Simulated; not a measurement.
# B2H2 (singlet): trial inputs and their diagnosis at scale of all distances = 0.887

3 inputs are run for B2H2 (singlet) as typed; the log has to tell whether the result can be used and what must change.

Program: an electronic-structure code, Gaussian basis. Level of theory: the settings change from run to run. These are calculated values, not measurements.

12 further runs of the same task are left out: 1 for a mislabelled method, 11 that didn't finish.

## 1. The system

The geometry derives from a PBE0/def2-TZVP stationary point (not a proven minimum). All distances are scaled together.

4 atoms, charge 0, spin multiplicity 1.

Atoms are counted from 1 here; the program's logs count them from 0.

Bond lengths: B1–B2 1.563 Å, B1–H3 1.063 Å, B1–H4 1.063 Å. Angles: B2–B1–H3 121.3°, B2–B1–H4 121.3°, H3–B1–H4 117.3°.

## 2. Input 1

in.yaml

```yaml
crystal:
  periodic: [false, false, false]
  atoms:
    - {symbol: B, position_ang: [0.000000, 0.000000, 0.667823]}
    - {symbol: B, position_ang: [0.000000, 0.000000, -0.895482]}
    - {symbol: H, position_ang: [0.000000, 0.908275, 1.220917]}
    - {symbol: H, position_ang: [0.000000, -0.908275, 1.220917]}
basis:
  gaussian: {orbitals: 6-31G}
correlation: {active_space: {window: {electrons: 2, orbitals: 2}, states: [{multiplicity: 1, weights: [1, 1, 0.5, 1]}, {multiplicity: 3, weights: [1]}]}}
scf: {lower_state_search: off}
```

On the command line:

```console
$ dft run in.yaml --threads 1 --pin off --events-out ev --progress --plain --max-ram 2393MiB
```

What it wrote:

```text
Functional definition: HF
  name "HF"
  cite "Fock, Z. Phys. 61, 126 (1930) doi:10.1007/BF01340294"
  parent pbe
  exchange = exact_x
  correlation = 0
these checks for a lower state are left out or cut short: stability, starts, cluster_reference, orbital_swaps, neighbouring_geometries, increment
501 factors; integrals over basis functions are off by at most 2.0e-7 eV
mean field evaluation 1: about -1363.7683 eV, gradient 2.2e1 eV
mean field evaluation 2: about -1363.7708 eV, gradient 2.2e1 eV
mean field evaluation 4: about -1366.5209 eV, gradient 3.3e0 eV
mean field evaluation 8: about -1366.7451 eV, gradient 7.2e-2 eV
mean field -1366.74521116 eV, -50.2269600970 hartree, gradient 1.3e-6 eV, S^2 0.000000; 0 other end points of the search recorded, 0 dependent functions left out
reference -1366.74521116 eV, -50.2269600970 hartree; 6, 6 occupied and 16, 16 virtual orbitals, 501 factors
Error: 4 states are sought, and the space of determinants holds 3 states of this symmetry and spin
```

Wall time 0.12 s (1 thread of Intel Xeon Platinum 8488C, shared host).

**Diagnosis.** The run stopped with an error. It says: «4 states are sought, and the space of determinants holds 3 states of this symmetry and spin». Cure: ask for fewer states or enlarge the space.

## 3. Input 2

in.yaml

```yaml
crystal:
  periodic: [false, false, false]
  atoms:
    - {symbol: B, position_ang: [0.000000, 0.000000, 0.667823]}
    - {symbol: B, position_ang: [0.000000, 0.000000, -0.895482]}
    - {symbol: H, position_ang: [0.000000, 0.908275, 1.220917]}
    - {symbol: H, position_ang: [0.000000, -0.908275, 1.220917]}
basis:
  gaussian: {orbitals: 6-31G, point_charges: [{charge: -1.00, position_ang: [3.005, -0.236, 0.467]}]}
correlation: {method: fic_mrcisd_q, electrons: valence, active_space: {window: {electrons: 2, orbitals: 2}, places: [1, 2]}}
```

Launched as before.

What it wrote:

```text
Error: invalid value for `correlation.active_space`: name one of window, places and ras
```

Wall time 0.03 s (1 thread of Intel Xeon Platinum 8488C, shared host).

**Diagnosis.** The run was refused. The active space is defined twice. Cure: keep one definition.

## 4. Input 3

in.yaml

```yaml
crystal:
  periodic: [false, false, false]
  atoms:
    - {symbol: B, position_ang: [0.000000, 0.000000, 0.667823]}
    - {symbol: B, position_ang: [0.000000, 0.000000, -0.895482]}
    - {symbol: H, position_ang: [0.000000, 0.908275, 1.220917]}
    - {symbol: H, position_ang: [0.000000, -0.908275, 1.220917]}
basis:
  gaussian: {orbitals: def2-SVP, point_charges: [{charge: 0.50, position_ang: [3.915, 0.272, -0.643]}]}
magnetization: {spin_polarized: false}
hamiltonian: {xc: {name: PBE0}}
correlation: {method: fic_mrcisd_q, electrons: outside_noble_gas}
scf: {omitted_lower_state_checks: [cluster_reference]}
output: {forces: true}
```

The command is unchanged.

What it wrote:

```text
Error: this correlation method needs an active space: name one as the reference
```

Wall time 0.03 s (1 thread of Intel Xeon Platinum 8488C, shared host).

What is wrong: The run was refused. This method needs an active space and has none. Cure: add an active_space block.

## 5. How the runs ended

```csv
input,level,ended,cause,time
1,"CASSCF(2,2)/6-31G",stopped by an error,"4 states are sought, and the space of determinants holds 3 states of this symmetry and spin",0.12 s
2,"MRCISD+Q(2,2)/6-31G",refused,the active space is defined twice,0.03 s
3,'fic_mrcisd_q'/def2-SVP,refused,this method needs an active space and has none,0.03 s
```

1 stopped by an error, 2 refused.
